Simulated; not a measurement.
Data sheet: Li₂O (DFT)

Li₂O (anti-fluorite, Fm-3m), a = b = c = 4.5727 Å, α = β = γ = 90.00°; the cell used has 3 atoms.

Space group Fm-3m (No. 225), anti-fluorite; conventional cell a = 4.573 Å, b = 4.573 Å, c = 4.573 Å, α = 90.00°, β = 90.00°, γ = 90.00°.

Method: r²SCAN in a plane-wave PAW code. The cell and atoms are relaxed at this level. Other levels are named where they apply.

**Cell and energy**

```
Property                                                      Result
-----------------------------------------------------  -------------
Volume per atom                                              7.97 Å³
Density                                                   2.08 g/cm³
Formation energy from the elements (no fitted shifts)  -1.97 eV/atom
```

**Electronic structure**

```
Property                                                                                          Value
--------------------------------------------  ---------------------------------------------------------
Band gap                                                                             5.77 eV (indirect)
Valence-band maximum                                                                               at Γ
Conduction-band minimum                                                     at X (3 equivalent valleys)
Smallest direct gap on the standard path                                                        6.20 eV
Electron effective mass                                          0.43, 0.43, 0.81 mₑ (principal values)
Hole effective mass, band 1 of 3 at the edge      1.8 along [100], 14 along [110], 4.3 along [111] (mₑ)
Hole effective mass, band 2 of 3 at the edge     1.8 along [100], 1.8 along [110], 4.3 along [111] (mₑ)
Hole effective mass, band 3 of 3 at the edge  0.96 along [100], 0.65 along [110], 0.59 along [111] (mₑ)
HSE06 gap on the r²SCAN cell                                                                    6.65 eV
```

**Mechanics**

```
Quantity                              Result
----------------------------------  --------
Bulk modulus (Birch–Murnaghan fit)  87.1 GPa
Pressure derivative B′                   3.9
```

**Charges**

```
Quantity                     Value
-------------  -------------------
Bader charges  O -1.73, Li +0.87 e
```

Measured values beside these (the calculation is for a static lattice, so differences also hold thermal and zero-point effects unless the basis says static lattice):

| quantity | measured | r²SCAN | basis and source |
|---|---|---|---|
| gap (eV) | 8.00 | 5.77; HSE06 6.65 | temperature not stated; as given in arXiv:1807.05623 |
| a (Å) | 4.573 | 4.573 | 0 K or low temperature; a(T) extrapolated to 0 K; zero-point expansion not removed; as given in Alok Shukla, Michael Dolg, Peter Fulde et al., The Journal of Chemical Physics (1998), arXiv:cond-mat/9803380 |
| B₀ (GPa) | 89.0 | 87.1 | 0 K or low temperature; extrapolated to 0 K; zero-point effect not removed; as given in Alok Shukla, Michael Dolg, Peter Fulde et al., The Journal of Chemical Physics (1998), arXiv:cond-mat/9803380 |

The cell was relaxed with r²SCAN under the symmetry of its start. The references are the lowest solids computed at this level, not always the standard phases (solids in place of the gases).

Potentials: the later of the program's two PAW sets.
